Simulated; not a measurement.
# N₂ (singlet): wave-function methods side by side at distance N1–N2 = 2.972 Å, 6-31G

Aim: climb from Hartree-Fock through coupled cluster and multireference methods for N₂ (singlet) at one geometry and basis, and see what each rung misses.

Computed with an electronic-structure code, Gaussian basis. Level: 6-31G, core rule «outside noble gas», up to 2 orbitals frozen.

The runs, in order: UHF; CCSD(T) on RHF; CCSD(T) on UHF; BCCD(T) on RHF; CISD; CCSDT(Q) on RHF; CCSDT(Q) on UHF; CISDTQ; CCSDTQ on UHF; CASSCF and MRCISD+Q, 2 electrons in 2 orbitals; CASSCF and NEVPT2, 2 electrons in 2 orbitals; CASSCF and MRCISD+Q, 10 electrons in 8 orbitals; CASSCF and NEVPT2, 10 electrons in 8 orbitals; Full CI.

23 further runs of the same task are left out: 15 that didn't finish, 8 set aside as unsound or not needed.

**1. What is computed**

The geometry derives from a PBE0/def2-TZVP stationary point (not a proven minimum). One bond is set to the value named and the two fragments are kept rigid.

2 atoms, charge 0, spin multiplicity 1.

Atoms are counted from 1 here; the program's logs count them from 0.

No contacts short enough for the rule that draws bonds.

In the tables R marks a restricted determinant and U an unrestricted one; 'pair' is the active space of 2 electrons in 2 orbitals; 'valence' is the active space of 10 electrons in 8 orbitals; energies count from the table's Hartree-Fock row.

**2. UHF**

in.yaml reads:

```yaml
crystal:
  periodic: [false, false, false]
  atoms:
    - {symbol: N, position_ang: [0.000000, 0.000000, 0.000000]}
    - {symbol: N, position_ang: [0.000000, 0.000000, 2.972000]}
basis:
  gaussian: {orbitals: 6-31G}
magnetization: {spin_polarized: true, initial_magnetization: 0}
hamiltonian: {xc: hf}
output: {orbitals: {seedname: orbitals}}
```

Started as:

```console
> dft run in.yaml --threads 1 --pin off --events-out ev --progress --plain --max-ram 2393MiB
```

What it wrote:

```text
Functional definition: HF
  name "HF"
  cite "Fock, Z. Phys. 61, 126 (1930) doi:10.1007/BF01340294"
  parent pbe
  exchange = exact_x
  correlation = 0
264 factors; integrals over basis functions are off by at most 2.1e-4 eV
mean field evaluation 1: about -2938.4564 eV, gradient 2.2e0 eV
mean field evaluation 2: about -2938.4553 eV, gradient 2.2e0 eV
mean field evaluation 4: about -2938.5027 eV, gradient 2.3e-1 eV
mean field evaluation 8: about -2938.5031 eV, gradient 7.7e-3 eV
mean field evaluation 16: about -2938.5031 eV, gradient 8.8e-7 eV
mean field evaluation 32: about -2955.8185 eV, gradient 6.4e-2 eV
mean field evaluation 64: about -2939.5905 eV, gradient 7.0e0 eV
mean field -2959.77377942 eV, -108.7696801868 hartree, gradient 7.7e-6 eV, S^2 3.000152; 3 other end points of the search recorded, 0 dependent functions left out
reference -2959.77377942 eV, -108.7696801868 hartree; 7, 7 occupied and 11, 11 virtual orbitals, 264 factors
Total energy: -2959.77377942 eV, -108.7696801868 hartree
```

Wall time 0.18 s (1 thread of Arm Neoverse V1, shared host).

From the report: ⟨S²⟩ of the determinant 3.000 (pure singlet: 0.00). The determinant is far from a pure spin state, so its energy mixes those of several spin states (harmless only where they are near-degenerate, as at dissociation).

The unrestricted solution breaks the spin symmetry, so the restricted determinant is unstable here.

**3. CCSD(T) on RHF**

in.yaml reads:

```yaml
crystal:
  periodic: [false, false, false]
  atoms:
    - {symbol: N, position_ang: [0.000000, 0.000000, 0.000000]}
    - {symbol: N, position_ang: [0.000000, 0.000000, 2.972000]}
basis:
  gaussian: {orbitals: 6-31G}
magnetization: {spin_polarized: false}
correlation: {method: ccsd_t, electrons: outside_noble_gas}
```

Launched as before.

What it wrote (excerpt; [...] marks lines left out):

```text
Functional definition: HF
  name "HF"
  cite "Fock, Z. Phys. 61, 126 (1930) doi:10.1007/BF01340294"
  parent pbe
[...]
264 factors; integrals over basis functions are off by at most 2.1e-4 eV
[...]
mean field -2946.99932650 eV, -108.3002277010 hartree, gradient 6.3e-7 eV, S^2 0.000000; 23 other end points of the search recorded, 0 dependent functions left out; unrestricted orbitals would lower it
[...]
determinant -2946.99932650 eV, -108.3002277010 hartree, with singles and doubles -2954.15743450 eV, -108.5632833180 hartree
determinant -2946.96050522 eV, -108.2988010454 hartree, with singles and doubles -2954.11014137 eV, -108.5615453275 hartree
determinant -2945.46487133 eV, -108.2438375137 hartree, with singles and doubles -2953.42391041 eV, -108.5363268051 hartree
determinant -2945.34619161 eV, -108.2394761143 hartree, with singles and doubles -2953.28738369 eV, -108.5313095407 hartree
[...]
determinant -2946.96050522 eV, -108.2988010454 hartree, with singles and doubles -2955.24995865 eV, -108.6034328400 hartree
determinant -2938.50307061 eV, -107.9879960558 hartree, with singles and doubles -2965.73769612 eV, -108.9888500833 hartree
unrestricted determinant -2959.77377941 eV, -108.7696801868 hartree, S^2 3.0002
2 core orbitals not correlated: weight in the atoms' cores, before any rotation towards them, 1.000 or more for the frozen orbitals, at most 0.000 for the correlated occupied ones
reference -2938.50307061 eV, -107.9879960558 hartree; 5, 5 occupied and 11, 11 virtual orbitals, 264 factors
second order -48.94966253 eV of doubles, -0.00000000 eV of singles
cycle   1  -12.87567527 eV  change     2.7e0 eV  update   2.0e-1
[...]
cycle  38  -27.23461300 eV  change    8.4e-7 eV  update   1.5e-7
perturbative correction -9.32902769 eV, -0.3428354441 hartree
WARN: the results are in doubt because among natural orbitals full CI differs from the method by +6.935 eV
Total energy: -2975.06671129 eV, -109.3316850674 hartree
In doubt: among natural orbitals full CI differs from the method by +6.935 eV
```

It took 1.1 s on 1 thread of Arm Neoverse V1, shared host.

From the report: correlation -36.5636 eV; T1 0.059; largest double amplitude 0.95. Mind the lines of doubt at the end of the log.

**4. CCSD(T) on UHF**

in.yaml, as its differences from that of step 3:

```diff
@@ -7,3 +7,3 @@
   gaussian: {orbitals: 6-31G}
-magnetization: {spin_polarized: false}
+magnetization: {spin_polarized: true, initial_magnetization: 0}
 correlation: {method: ccsd_t, electrons: outside_noble_gas}
```

Launched as before.

What it wrote (excerpt; [...] marks lines left out):

```text
Functional definition: HF
  name "HF"
  cite "Fock, Z. Phys. 61, 126 (1930) doi:10.1007/BF01340294"
  parent pbe
[...]
264 factors; integrals over basis functions are off by at most 2.1e-4 eV
[...]
mean field -2959.77377942 eV, -108.7696801868 hartree, gradient 7.7e-6 eV, S^2 3.000152; 13 other end points of the search recorded, 0 dependent functions left out
determinant -2959.77377942 eV, -108.7696801868 hartree, with singles and doubles -2961.63695925 eV, -108.8381507826 hartree
determinant -2955.82428866 eV, -108.6245390785 hartree, with singles and doubles -2960.52712113 eV, -108.7973649841 hartree
determinant -2950.84160226 eV, -108.4414287309 hartree, with singles and doubles -2957.21119407 eV, -108.6755069125 hartree
determinant -2949.31833357 eV, -108.3854496388 hartree, with singles and doubles -2956.50754713 eV, -108.6496483643 hartree
determinant -2949.31297217 eV, -108.3852526110 hartree, with singles and doubles -2956.13343738 eV, -108.6359000846 hartree
determinant -2949.18765122 eV, -108.3806471513 hartree, with singles and doubles -2955.19157393 eV, -108.6012872411 hartree
determinant -2938.50307061 eV, -107.9879960558 hartree, with singles and doubles -2953.40238848 eV, -108.5355358887 hartree
2 core orbitals not correlated: weight in the atoms' cores, before any rotation towards them, 1.000 or more for the frozen orbitals, at most 0.000 for the correlated occupied ones
reference -2959.77377942 eV, -108.7696801868 hartree; 5, 5 occupied and 11, 11 virtual orbitals, 264 factors
second order -1.46868178 eV of doubles, -0.00000000 eV of singles
cycle   1  -1.86309189 eV  change    8.8e-5 eV  update   6.0e-4
[...]
cycle  13  -1.86354601 eV  change    5.2e-6 eV  update   6.2e-6
perturbative correction -0.01027354 eV, -0.0003775456 hartree
Total energy: -2961.64759896 eV, -108.8385417850 hartree
```

Wall time 0.9 s (1 thread of Arm Neoverse V1, shared host).

From the report: ⟨S²⟩ of the determinant 3.000 (pure singlet: 0.00); correlation -1.8738 eV; T1 0.006; largest double amplitude 0.04. The determinant is far from a pure spin state, so its energy mixes those of several spin states (harmless only where they are near-degenerate, as at dissociation).

**5. BCCD(T) on RHF**

in.yaml reads:

```yaml
crystal:
  periodic: [false, false, false]
  atoms:
    - {symbol: N, position_ang: [0.000000, 0.000000, 0.000000]}
    - {symbol: N, position_ang: [0.000000, 0.000000, 2.972000]}
basis:
  gaussian: {orbitals: 6-31G}
magnetization: {spin_polarized: false}
correlation: {method: bccd_t, electrons: outside_noble_gas}
```

Launched as before.

What it wrote (excerpt; [...] marks lines left out):

```text
Functional definition: HF
  name "HF"
  cite "Fock, Z. Phys. 61, 126 (1930) doi:10.1007/BF01340294"
  parent pbe
[...]
264 factors; integrals over basis functions are off by at most 2.1e-4 eV
[...]
mean field -2946.99932650 eV, -108.3002277010 hartree, gradient 6.3e-7 eV, S^2 0.000000; 23 other end points of the search recorded, 0 dependent functions left out; unrestricted orbitals would lower it
[...]
determinant -2946.99932650 eV, -108.3002277010 hartree, with singles and doubles -2954.15743450 eV, -108.5632833180 hartree
determinant -2946.96050522 eV, -108.2988010454 hartree, with singles and doubles -2954.11014137 eV, -108.5615453275 hartree
determinant -2945.46487133 eV, -108.2438375137 hartree, with singles and doubles -2953.42391041 eV, -108.5363268051 hartree
determinant -2945.34619161 eV, -108.2394761143 hartree, with singles and doubles -2953.28738369 eV, -108.5313095407 hartree
[...]
determinant -2946.96050522 eV, -108.2988010454 hartree, with singles and doubles -2955.24995865 eV, -108.6034328400 hartree
determinant -2938.50307061 eV, -107.9879960558 hartree, with singles and doubles -2965.73769612 eV, -108.9888500833 hartree
unrestricted determinant -2959.77377941 eV, -108.7696801868 hartree, S^2 3.0002
2 core orbitals not correlated: weight in the atoms' cores, before any rotation towards them, 1.000 or more for the frozen orbitals, at most 0.000 for the correlated occupied ones
reference -2938.50307061 eV, -107.9879960558 hartree; 5, 5 occupied and 11, 11 virtual orbitals, 264 factors
second order -48.94966253 eV of doubles, -0.00000000 eV of singles
cycle   1  -12.92187224 eV  change     2.6e0 eV  update   2.0e-1
[...]
cycle  37  -27.43368833 eV  change    1.9e-6 eV  update   3.5e-7
perturbative correction -7.63426458 eV, -0.2805540488 hartree
WARN: the results are in doubt because among natural orbitals full CI differs from the method by +5.949 eV
Total energy: -2973.57102352 eV, -109.2767195556 hartree
In doubt: among natural orbitals full CI differs from the method by +5.949 eV
```

Run time: 1.3 s. Hardware: 1 thread of Arm Neoverse V1, shared host.

From the report: correlation -35.0680 eV; largest double amplitude 0.95. The program marks this result as in doubt; its last lines say why.

**6. CISD**

in.yaml reads:

```yaml
crystal:
  periodic: [false, false, false]
  atoms:
    - {symbol: N, position_ang: [0.000000, 0.000000, 0.000000]}
    - {symbol: N, position_ang: [0.000000, 0.000000, 2.972000]}
basis:
  gaussian: {orbitals: 6-31G}
correlation: {active_space: {ras: {orbitals: [5, 0, 11], electrons: 10, max_holes: 2, max_particles: 2}, fixed_orbitals: true}}
```

The command is unchanged.

What it wrote (excerpt; [...] marks lines left out):

```text
Functional definition: HF
  name "HF"
  cite "Fock, Z. Phys. 61, 126 (1930) doi:10.1007/BF01340294"
  parent pbe
[...]
264 factors; integrals over basis functions are off by at most 2.1e-4 eV
[...]
mean field -2946.99932650 eV, -108.3002277010 hartree, gradient 6.3e-7 eV, S^2 0.000000; 20 other end points of the search recorded, 0 dependent functions left out
reference -2946.99932650 eV, -108.3002277010 hartree; 7, 7 occupied and 11, 11 virtual orbitals, 264 factors
state -2953.97804532 eV, -108.5566908874 hartree
Total energy: -2953.97804532 eV, -108.5566908874 hartree
```

Wall time 0.48 s (1 thread of Arm Neoverse V1, shared host).

From the report: 1,074 determinants.

**7. CCSDT(Q) on RHF**

in.yaml reads:

```yaml
crystal:
  periodic: [false, false, false]
  atoms:
    - {symbol: N, position_ang: [0.000000, 0.000000, 0.000000]}
    - {symbol: N, position_ang: [0.000000, 0.000000, 2.972000]}
basis:
  gaussian: {orbitals: 6-31G}
magnetization: {spin_polarized: false}
correlation: {method: ccsdt_q, electrons: outside_noble_gas}
```

Same command.

What it wrote (excerpt; [...] marks lines left out):

```text
Functional definition: HF
  name "HF"
  cite "Fock, Z. Phys. 61, 126 (1930) doi:10.1007/BF01340294"
  parent pbe
[...]
396 factors; integrals over basis functions are off by at most 2.0e-8 eV
[...]
mean field -2946.99935729 eV, -108.3002288324 hartree, gradient 4.1e-7 eV, S^2 0.000000; 23 other end points of the search recorded, 0 dependent functions left out; unrestricted orbitals would lower it
[...]
determinant -2946.99935729 eV, -108.3002288324 hartree, with singles and doubles -2954.15749622 eV, -108.5632855860 hartree
determinant -2946.96053976 eV, -108.2988023147 hartree, with singles and doubles -2954.11020833 eV, -108.5615477882 hartree
determinant -2945.46490448 eV, -108.2438387317 hartree, with singles and doubles -2953.42397019 eV, -108.5363290018 hartree
determinant -2945.34624850 eV, -108.2394782049 hartree, with singles and doubles -2953.28746886 eV, -108.5313126705 hartree
[...]
determinant -2938.50319174 eV, -107.9880005073 hartree, with singles and doubles -2965.73762544 eV, -108.9888474859 hartree
unrestricted determinant -2959.77380498 eV, -108.7696811261 hartree, S^2 3.0002
2 core orbitals not correlated: weight in the atoms' cores, before any rotation towards them, 1.000 or more for the frozen orbitals, at most 0.000 for the correlated occupied ones
reference -2938.50319174 eV, -107.9880005073 hartree; 5, 5 occupied and 11, 11 virtual orbitals, 396 factors
second order -48.94933071 eV of doubles, -0.00000000 eV of singles
cycle   1  -12.87564321 eV  change     2.7e0 eV  update   2.2e-1
[...]
cycle  40  -28.12730042 eV  change   -1.4e-7 eV  update   1.1e-7
perturbative correction 26.95197114 eV, 0.9904666707 hartree
WARN: the results are in doubt because among natural orbitals full CI differs from the method by -18.369 eV
WARN: the method's energy lies above the unrestricted determinant's, so it is not that of the lowest state
Total energy: -2939.67852102 eV, -108.0311930617 hartree
In doubt: among natural orbitals full CI differs from the method by -18.369 eV
```

Run time: 2.5 s. Hardware: 1 thread of Arm Neoverse V1, shared host.

From the report: correlation -1.1753 eV; T1 0.062; largest double amplitude 0.98. Mind the lines of doubt at the end of the log.

**8. CCSDT(Q) on UHF**

in.yaml, as its differences from that of step 7:

```diff
@@ -7,3 +7,3 @@
   gaussian: {orbitals: 6-31G}
-magnetization: {spin_polarized: false}
+magnetization: {spin_polarized: true, initial_magnetization: 0}
 correlation: {method: ccsdt_q, electrons: outside_noble_gas}
```

Launched as before.

What it wrote (excerpt; [...] marks lines left out):

```text
Functional definition: HF
  name "HF"
  cite "Fock, Z. Phys. 61, 126 (1930) doi:10.1007/BF01340294"
  parent pbe
[...]
396 factors; integrals over basis functions are off by at most 2.0e-8 eV
[...]
mean field -2959.77380498 eV, -108.7696811262 hartree, gradient 7.7e-6 eV, S^2 3.000152; 13 other end points of the search recorded, 0 dependent functions left out
determinant -2959.77380498 eV, -108.7696811262 hartree, with singles and doubles -2961.63697655 eV, -108.8381514186 hartree
determinant -2955.82435664 eV, -108.6245415767 hartree, with singles and doubles -2960.52762599 eV, -108.7973835376 hartree
determinant -2950.84163248 eV, -108.4414298415 hartree, with singles and doubles -2957.21124016 eV, -108.6755086062 hartree
determinant -2949.31837539 eV, -108.3854511757 hartree, with singles and doubles -2956.50760273 eV, -108.6496504075 hartree
determinant -2949.31306717 eV, -108.3852561022 hartree, with singles and doubles -2956.13352253 eV, -108.6359032136 hartree
determinant -2949.18771507 eV, -108.3806494975 hartree, with singles and doubles -2955.19164001 eV, -108.6012896695 hartree
determinant -2938.50319174 eV, -107.9880005073 hartree, with singles and doubles -2953.41998888 eV, -108.5361826915 hartree
2 core orbitals not correlated: weight in the atoms' cores, before any rotation towards them, 1.000 or more for the frozen orbitals, at most 0.000 for the correlated occupied ones
reference -2959.77380498 eV, -108.7696811262 hartree; 5, 5 occupied and 11, 11 virtual orbitals, 396 factors
second order -1.46867550 eV of doubles, -0.00000000 eV of singles
cycle   1  -1.75093913 eV  change   -2.8e-1 eV  update   3.3e-2
[...]
cycle  63  -1.88298394 eV  change   -1.9e-7 eV  update   2.8e-7
perturbative correction -0.00155286 eV, -0.0000570664 hartree
Total energy: -2961.65834177 eV, -108.8389365760 hartree
```

Wall time 4.8 s (1 thread of Arm Neoverse V1, shared host).

From the report: ⟨S²⟩ of the determinant 3.000 (pure singlet: 0.00); correlation -1.8845 eV; T1 0.009; largest double amplitude 0.13. The determinant is far from a pure spin state, so its energy mixes those of several spin states (harmless only where they are near-degenerate, as at dissociation).

**9. CISDTQ**

in.yaml reads:

```yaml
crystal:
  periodic: [false, false, false]
  atoms:
    - {symbol: N, position_ang: [0.000000, 0.000000, 0.000000]}
    - {symbol: N, position_ang: [0.000000, 0.000000, 2.972000]}
basis:
  gaussian: {orbitals: 6-31G}
correlation: {active_space: {ras: {orbitals: [5, 0, 11], electrons: 10, max_holes: 4, max_particles: 4}, fixed_orbitals: true}}
```

The command is unchanged.

What it wrote (excerpt; [...] marks lines left out):

```text
Functional definition: HF
  name "HF"
  cite "Fock, Z. Phys. 61, 126 (1930) doi:10.1007/BF01340294"
  parent pbe
[...]
264 factors; integrals over basis functions are off by at most 2.1e-4 eV
[...]
mean field -2946.99932650 eV, -108.3002277010 hartree, gradient 6.3e-7 eV, S^2 0.000000; 20 other end points of the search recorded, 0 dependent functions left out
reference -2946.99932650 eV, -108.3002277010 hartree; 7, 7 occupied and 11, 11 virtual orbitals, 264 factors
state -2960.82747521 eV, -108.8084027930 hartree
Total energy: -2960.82747521 eV, -108.8084027930 hartree
```

It took 2 s on 1 thread of Arm Neoverse V1, shared host.

From the report: 138,924 determinants.

**10. CCSDTQ on UHF**

in.yaml reads:

```yaml
crystal:
  periodic: [false, false, false]
  atoms:
    - {symbol: N, position_ang: [0.000000, 0.000000, 0.000000]}
    - {symbol: N, position_ang: [0.000000, 0.000000, 2.972000]}
basis:
  gaussian: {orbitals: 6-31G}
magnetization: {spin_polarized: true, initial_magnetization: 0}
correlation: {method: ccsdtq, electrons: outside_noble_gas}
```

Launched as before.

What it wrote (excerpt; [...] marks lines left out):

```text
Functional definition: HF
  name "HF"
  cite "Fock, Z. Phys. 61, 126 (1930) doi:10.1007/BF01340294"
  parent pbe
[...]
396 factors; integrals over basis functions are off by at most 2.0e-8 eV
[...]
mean field -2959.77380498 eV, -108.7696811262 hartree, gradient 7.7e-6 eV, S^2 3.000152; 13 other end points of the search recorded, 0 dependent functions left out
determinant -2959.77380498 eV, -108.7696811262 hartree, with singles and doubles -2961.63697655 eV, -108.8381514186 hartree
determinant -2955.82435664 eV, -108.6245415767 hartree, with singles and doubles -2960.52762599 eV, -108.7973835376 hartree
determinant -2950.84163248 eV, -108.4414298415 hartree, with singles and doubles -2957.21124016 eV, -108.6755086062 hartree
determinant -2949.31837539 eV, -108.3854511757 hartree, with singles and doubles -2956.50760273 eV, -108.6496504075 hartree
determinant -2949.31306717 eV, -108.3852561022 hartree, with singles and doubles -2956.13352253 eV, -108.6359032136 hartree
determinant -2949.18771507 eV, -108.3806494975 hartree, with singles and doubles -2955.19164001 eV, -108.6012896695 hartree
determinant -2938.50319174 eV, -107.9880005073 hartree, with singles and doubles -2953.41998888 eV, -108.5361826915 hartree
2 core orbitals not correlated: weight in the atoms' cores, before any rotation towards them, 1.000 or more for the frozen orbitals, at most 0.000 for the correlated occupied ones
reference -2959.77380498 eV, -108.7696811262 hartree; 5, 5 occupied and 11, 11 virtual orbitals, 396 factors
second order -1.46867550 eV of doubles, -0.00000000 eV of singles
cycle   1  -1.75093913 eV  change   -2.8e-1 eV  update   3.3e-2
[...]
cycle 104  -1.88628362 eV  change    2.5e-7 eV  update   1.0e-6
Total energy: -2961.66008859 eV, -108.8390007705 hartree
```

Run time: 2.5 min. Hardware: 1 thread of Arm Neoverse V1, shared host; peak memory 0.39 GiB.

From the report: ⟨S²⟩ of the determinant 3.000 (pure singlet: 0.00); correlation -1.8863 eV; T1 0.011; largest double amplitude 0.18. The determinant is far from a pure spin state, so its energy mixes those of several spin states (harmless only where they are near-degenerate, as at dissociation).

[end of part 1 of 2]
